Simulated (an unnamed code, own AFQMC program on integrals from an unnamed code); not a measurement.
# CH₄Si (singlet): AFQMC on the coupled-cluster ladder at distance Si1–C2 = 3.430 Å, 6-31G, part 2 of 2

unnamed code, Gaussian basis, and an in-house AFQMC program on its integrals; all values are calculated; 6-31G, frozen cores.

### Step 12. UHF

Input file in.yaml:

```yaml
crystal:
  periodic: [false, false, false]
  atoms:
    - {symbol: Si, position_ang: [0.000000, 0.070624, 0.986136]}
    - {symbol: C, position_ang: [0.000000, -0.226855, -2.430940]}
    - {symbol: H, position_ang: [0.000000, 1.388401, 1.686965]}
    - {symbol: H, position_ang: [1.215343, -0.695104, 1.386776]}
    - {symbol: H, position_ang: [-1.215343, -0.695104, 1.386776]}
    - {symbol: H, position_ang: [0.000000, 0.737161, -2.971169]}
basis:
  gaussian: {orbitals: 6-31G}
magnetization: {spin_polarized: true, initial_magnetization: 0}
hamiltonian: {xc: hf}
output: {orbitals: {seedname: orbitals}}
```

Run with:

```sh
$ dft run in.yaml --threads 1 --pin off --events-out ev --progress --plain --max-ram 1382MiB
```

Standard output (excerpt; [...] marks lines left out):

```text
Functional definition: HF
  name "HF"
  cite "Fock, Z. Phys. 61, 126 (1930) doi:10.1007/BF01340294"
  parent pbe
[...]
395 factors; integrals over basis functions are off by at most 3.1e-4 eV
[...]
mean field -8947.75125288 eV, -328.8237935398 hartree, gradient 4.9e-6 eV, S^2 1.303739; 8 other end points of the search recorded, 0 dependent functions left out
reference -8947.75125288 eV, -328.8237935398 hartree; 12, 12 occupied and 18, 18 virtual orbitals, 395 factors
Total energy: -8947.75125288 eV, -328.8237935398 hartree
```

Wall time 0.51 s (1 thread of Intel Xeon 6975P-C (Granite Rapids), shared host).

From the report: ⟨S²⟩ of the determinant 1.304 (pure singlet: 0.00). The determinant is far from a pure spin state, so its energy mixes those of several spin states (harmless only where they are near-degenerate, as at dissociation).

### Step 13. CCSD(T) on UHF

Changes to in.yaml since step 12:

```diff
@@ -12,3 +12,2 @@
 magnetization: {spin_polarized: true, initial_magnetization: 0}
-hamiltonian: {xc: hf}
-output: {orbitals: {seedname: orbitals}}
+correlation: {method: ccsd_t, electrons: outside_noble_gas, hamiltonian_folder: ham}
```

The command is unchanged.

Standard output (excerpt; [...] marks lines left out):

```text
Functional definition: HF
  name "HF"
  cite "Fock, Z. Phys. 61, 126 (1930) doi:10.1007/BF01340294"
  parent pbe
[...]
395 factors; integrals over basis functions are off by at most 3.1e-4 eV
[...]
mean field -8947.75125288 eV, -328.8237935398 hartree, gradient 2.9e-6 eV, S^2 1.303738; 26 other end points of the search recorded, 0 dependent functions left out
determinant -8947.75125288 eV, -328.8237935398 hartree, with singles and doubles -8951.31543259 eV, -328.9547747283 hartree
determinant -8947.74302217 eV, -328.8234910668 hartree, with singles and doubles -8951.29151267 eV, -328.9538956874 hartree
determinant -8947.63340430 eV, -328.8194626842 hartree, with singles and doubles -8951.31459660 eV, -328.9547440063 hartree
determinant -8947.57133872 eV, -328.8171818163 hartree, with singles and doubles -8951.17655578 eV, -328.9496710997 hartree
[...]
determinant -8947.63340430 eV, -328.8194626842 hartree, with singles and doubles -8951.35867772 eV, -328.9563639575 hartree
determinant -8947.57133872 eV, -328.8171818163 hartree, with singles and doubles -8951.29959980 eV, -328.9541928840 hartree
determinant -8947.56678866 eV, -328.8170146046 hartree, with singles and doubles -8951.30018462 eV, -328.9542143756 hartree
determinant -8945.95857232 eV, -328.7579137441 hartree, with singles and doubles -8951.19945684 eV, -328.9505126981 hartree
6 core orbitals not correlated: weight in the atoms' cores, before any rotation towards them, 1.000 or more for the frozen orbitals, at most 0.000 for the correlated occupied ones
reference -8947.63340430 eV, -328.8194626842 hartree; 6, 6 occupied and 18, 18 virtual orbitals, 395 factors
second order -2.58887006 eV of doubles, -0.00000000 eV of singles
cycle   1  -3.72526871 eV  change    4.7e-6 eV  update   4.4e-6
perturbative correction -0.07713780 eV, -0.0028347617 hartree
Total energy: -8951.43581080 eV, -328.9591985459 hartree
```

Run time: 4.4 s. Hardware: 1 thread of Intel Xeon 6975P-C (Granite Rapids), shared host.

From the report: ⟨S²⟩ of the determinant 0.947 (pure singlet: 0.00); correlation -3.8024 eV; T1 0.030; largest double amplitude 0.23. The determinant is far from a pure spin state, so its energy mixes those of several spin states (harmless only where they are near-degenerate, as at dissociation).

This run also writes the integrals to the folder ham.

### Step 14. CCSDT(Q) on UHF

Changes to in.yaml since step 13:

```diff
@@ -12,2 +12,2 @@
 magnetization: {spin_polarized: true, initial_magnetization: 0}
-correlation: {method: ccsd_t, electrons: outside_noble_gas, hamiltonian_folder: ham}
+correlation: {method: ccsdt_q, electrons: outside_noble_gas}
```

Launched as before.

Standard output (excerpt; [...] marks lines left out):

```text
Functional definition: HF
  name "HF"
  cite "Fock, Z. Phys. 61, 126 (1930) doi:10.1007/BF01340294"
  parent pbe
[...]
672 factors; integrals over basis functions are off by at most 7.4e-8 eV
[...]
mean field -8947.75133812 eV, -328.8237966723 hartree, gradient 1.8e-6 eV, S^2 1.303743; 26 other end points of the search recorded, 0 dependent functions left out
determinant -8947.75133812 eV, -328.8237966723 hartree, with singles and doubles -8951.31551893 eV, -328.9547779011 hartree
determinant -8947.74310577 eV, -328.8234941391 hartree, with singles and doubles -8951.29159900 eV, -328.9538988599 hartree
determinant -8947.63348667 eV, -328.8194657114 hartree, with singles and doubles -8951.31468168 eV, -328.9547471328 hartree
determinant -8947.57142696 eV, -328.8171850589 hartree, with singles and doubles -8951.17663843 eV, -328.9496741370 hartree
[...]
determinant -8947.57142696 eV, -328.8171850589 hartree, with singles and doubles -8951.29969200 eV, -328.9541962720 hartree
determinant -8947.56687294 eV, -328.8170177018 hartree, with singles and doubles -8951.30027429 eV, -328.9542176708 hartree
determinant -8945.95868728 eV, -328.7579179689 hartree, with singles and doubles -8951.19953588 eV, -328.9505156025 hartree
6 core orbitals not correlated: weight in the atoms' cores, before any rotation towards them, 1.000 or more for the frozen orbitals, at most 0.000 for the correlated occupied ones
reference -8947.63348667 eV, -328.8194657114 hartree; 6, 6 occupied and 18, 18 virtual orbitals, 672 factors
second order -2.58891412 eV of doubles, -0.00000000 eV of singles
cycle   1  -3.26596240 eV  change   -6.8e-1 eV  update   7.4e-2
[...]
cycle  33  -3.91866718 eV  change    1.2e-7 eV  update   1.0e-6
perturbative correction -0.01897780 eV, -0.0006974212 hartree
WARN: these amplitudes may be one of several solutions (largest doubles amplitude 0.69, level shift 0.00 eV)
Total energy: -8951.57113165 eV, -328.9641714954 hartree
```

Run time: 9.5 s. Hardware: 1 thread of Intel Xeon 6975P-C (Granite Rapids), shared host.

From the report: ⟨S²⟩ of the determinant 0.947 (pure singlet: 0.00); correlation -3.9376 eV; T1 0.071; largest double amplitude 0.69. The determinant is far from a pure spin state, so its energy mixes those of several spin states (harmless only where they are near-degenerate, as at dissociation). The report flags that the cluster equations may have other roots.

### Step 15. Phaseless AFQMC, CISD trial on UHF

It reads the integrals that the CCSD(T) run on this determinant wrote.

Run with:

```sh
$ afqmc ham --method phaseless --trial cisd --walkers 70 --populations 1 --least-time 40 --time-step 0.005 --steps-per-block 50 --equilibration-blocks 40 --max-blocks 300 --target-error 0.00084 --factor-cut 1e-05 --start spin_pure --seed 3684 --release-times 0.24,0.51,0.99,1.62,2.4 --release-step 0.03 --release-every 4 --taylor-order 6
```

Standard output:

```text
orbitals 24  electrons 6 6  factors 152 of 395
reference energy -328.81946268 Eh
CCSD correlation -0.13690137 Eh in 22 cycles, weight of the determinant in the CISD state 0.8334
energy of the start -328.929714 Eh
 block  time / (1/Eh)  mean weight  energy / Eh
     1     0.250  1.0005  -328.937962
     2     0.500  1.0006  -328.944438
     3     0.750  1.0011  -328.949034
     4     1.000  0.9997  -328.950973
     5     1.250  0.9999  -328.954406
     6     1.500  1.0005  -328.954409
     7     1.750  0.9991  -328.955779
     8     2.000  0.9989  -328.960457
     9     2.250  0.9992  -328.961460
    10     2.500  1.0004  -328.964316
    11     2.750  0.9990  -328.965687
    16     4.000  0.9986  -328.961320
    21     5.250  0.9995  -328.959253
    26     6.500  0.9985  -328.961727
    31     7.750  1.0005  -328.961332
    36     9.000  1.0008  -328.967860
    41    10.250  1.0006  -328.965827
    46    11.500  0.9999  -328.961236
    51    12.750  1.0006  -328.959116
    56    14.000  1.0012  -328.959430
    61    15.250  1.0006  -328.962949
    66    16.500  1.0024  -328.960967
    71    17.750  1.0006  -328.961845
    76    19.000  0.9991  -328.962937
    81    20.250  1.0007  -328.963217
    86    21.500  1.0007  -328.958864
    91    22.750  1.0011  -328.963888
    96    24.000  0.9989  -328.961870
   101    25.250  0.9990  -328.964470
   106    26.500  1.0009  -328.961738
   111    27.750  0.9998  -328.963129
   116    29.000  0.9991  -328.962030
   121    30.250  0.9980  -328.966844
   126    31.500  0.9996  -328.962553
   131    32.750  1.0006  -328.965868
   136    34.000  0.9998  -328.960238
   141    35.250  1.0009  -328.960584
   146    36.500  1.0003  -328.963474
   151    37.750  1.0000  -328.962451
   156    39.000  0.9990  -328.959880
   161    40.250  0.9994  -328.962971
   166    41.500  0.9995  -328.963797
   171    42.750  1.0000  -328.968365
   176    44.000  1.0001  -328.961272
   181    45.250  1.0001  -328.961298
   186    46.500  1.0004  -328.961491
   191    47.750  0.9863  -328.969617
   196    49.000  1.0005  -328.961328
blocks merged  error / Eh  count
     1  0.000339  160
     2  0.000394  80
     4  0.000476  40
     8  0.000572  20
    16  0.000614  10
released: time / (1/Eh)  energy / Eh  error  mean overlap
  0.24  -328.963542  0.000651  0.9903
  0.51  -328.963859  0.000638  0.9862
  0.99  -328.963640  0.000776  1.0031
  1.62  -328.963841  0.000780  1.0197
  2.40  -328.963733  0.000810  1.0371
energy -328.962953 +/- 0.000572 Eh
```

Energy -8951.5380 ± 0.0156 eV. Caveats: constraint bias not in the error.

### Step 16. Phaseless AFQMC, single-determinant trial on UHF

It reads the integrals that the CCSD(T) run on this determinant wrote.

Run with:

```sh
$ afqmc ham --method phaseless --trial hf --walkers 140 --populations 1 --least-time 40 --time-step 0.005 --steps-per-block 20 --equilibration-blocks 160 --max-blocks 600 --target-error 0.00252 --factor-cut 1e-05 --start spin_pure --seed 6202 --taylor-order 6
```

Standard output:

```text
orbitals 24  electrons 6 6  factors 152 of 395
reference energy -328.81946268 Eh
CCSD correlation -0.13690137 Eh in 22 cycles, weight of the determinant in the CISD state 0.8334
energy of the start -328.824587 Eh
 block  time / (1/Eh)  mean weight  energy / Eh
     1     0.100  0.9998  -328.846735
     2     0.200  0.9996  -328.862028
     3     0.300  1.0018  -328.877798
     4     0.400  1.0013  -328.888119
     5     0.500  1.0010  -328.897143
     6     0.600  1.0003  -328.910656
     7     0.700  1.0009  -328.917368
     8     0.800  1.0001  -328.924644
     9     0.900  1.0003  -328.931694
    10     1.000  1.0003  -328.934105
    15     1.500  0.9999  -328.952401
    29     2.900  1.0011  -328.976036
    43     4.300  1.0004  -328.968613
    57     5.700  1.0008  -328.960302
    71     7.100  1.0000  -328.957257
    85     8.500  0.9998  -328.958268
    99     9.900  1.0010  -328.982956
   113    11.300  1.0006  -328.949202
   127    12.700  1.0001  -328.935174
   141    14.100  1.0009  -328.958201
   155    15.500  1.0000  -328.952554
   169    16.900  0.9984  -328.955845
   183    18.300  0.9986  -329.008367
   197    19.700  0.9997  -328.957426
   211    21.100  1.0002  -328.964378
   225    22.500  0.9980  -328.960827
   239    23.900  1.0006  -328.961876
   253    25.300  0.9994  -328.972962
   267    26.700  1.0008  -328.956921
   281    28.100  0.9995  -328.964511
   295    29.500  0.9998  -328.956344
   309    30.900  1.0008  -328.965218
   323    32.300  0.9993  -328.962596
   337    33.700  0.9993  -328.951765
   351    35.100  1.0006  -328.967381
   365    36.500  1.0005  -328.960400
   379    37.900  0.9990  -328.968745
   393    39.300  1.0002  -328.968693
   407    40.700  1.0013  -328.982478
   421    42.100  1.0012  -328.992711
   435    43.500  1.0002  -328.976167
   449    44.900  1.0003  -328.958383
   463    46.300  1.0003  -328.987479
   477    47.700  0.9994  -328.971670
   491    49.100  1.0001  -328.959019
   505    50.500  1.0004  -328.963137
   519    51.900  1.0007  -328.957971
   533    53.300  0.9986  -328.950136
   547    54.700  1.0003  -328.966634
blocks merged  error / Eh  count
     1  0.000581  400
     2  0.000755  200
     4  0.000973  100
     8  0.001158  50
    16  0.001435  25
    32  0.001583  12
energy -328.965913 +/- 0.001435 Eh
```

Energy -8951.6185 ± 0.0390 eV. Caveats: constraint bias not in the error.

### Step 17. AFQMC on the ladder

On the RHF determinant, counted from CCSDT(Q) (a yardstick, not exact):

```csv
level,energy (eV),from CCSDT(Q) (kcal/mol),statistical error (kcal/mol)
HF,-8945.5681,+138.39,
MP2,-8949.6299,+44.72,
CCSD,-8951.2859,+6.54,
CCSD(T),-8951.5456,+0.55,
CCSDT(Q),-8951.5693,0.00,
"Phaseless AFQMC, CISD trial, step 0.005, 70 walkers",-8951.4849,+1.95,0.50
"Phaseless AFQMC, single-determinant trial, step 0.005, 140 walkers",-8950.8747,+16.02,1.77
```

On the UHF determinant, counted from CCSDT(Q) (a yardstick, not exact):

```csv
level,energy (eV),from CCSDT(Q) (kcal/mol),statistical error (kcal/mol)
HF,-8947.6334,+90.81,
MP2,-8950.2223,+31.11,
CCSD,-8951.3587,+4.90,
CCSD(T),-8951.4358,+3.12,
CCSDT(Q),-8951.5711,0.00,
"Phaseless AFQMC, CISD trial, step 0.005, 70 walkers",-8951.5380,+0.76,0.36
"Phaseless AFQMC, single-determinant trial, step 0.005, 140 walkers",-8951.6185,-1.09,0.90
```

The functionals' totals stand on their own zeros and serve differences with other points: PBE -8964.687 eV; r2SCAN -8968.976 eV; PBE0 -8965.534 eV; B3LYP -8971.234 eV; wB97M-V -8968.822 eV; B2PLYP -8964.644 eV.

### Step 18. Summary of results

What follows sums up all 2 parts.

| quantity | value |
| --- | --- |
| CCSD(T) on RHF from CCSDT(Q) | +0.55 kcal/mol |
| Phaseless AFQMC, CISD trial on RHF from CCSDT(Q) | +1.95 ± 0.50 kcal/mol |
| Phaseless AFQMC, single-determinant trial on RHF from CCSDT(Q) | +16.02 ± 1.77 kcal/mol |
| CCSD(T) on UHF from CCSDT(Q) | +3.12 kcal/mol |
| Phaseless AFQMC, CISD trial on UHF from CCSDT(Q) | +0.76 ± 0.36 kcal/mol |
| Phaseless AFQMC, single-determinant trial on UHF from CCSDT(Q) | -1.09 ± 0.90 kcal/mol |

What this shows: On RHF the phaseless walk with the CISD trial lies +1.95 kcal/mol from CCSDT(Q), 4 times its error bar. A single-determinant trial moves the result by +14.07 kcal/mol. On UHF the phaseless walk with the CISD trial lies +0.76 kcal/mol from CCSDT(Q), within three error bars. Error bars are statistical and leave out the constraint, the time step and what remains of the start.
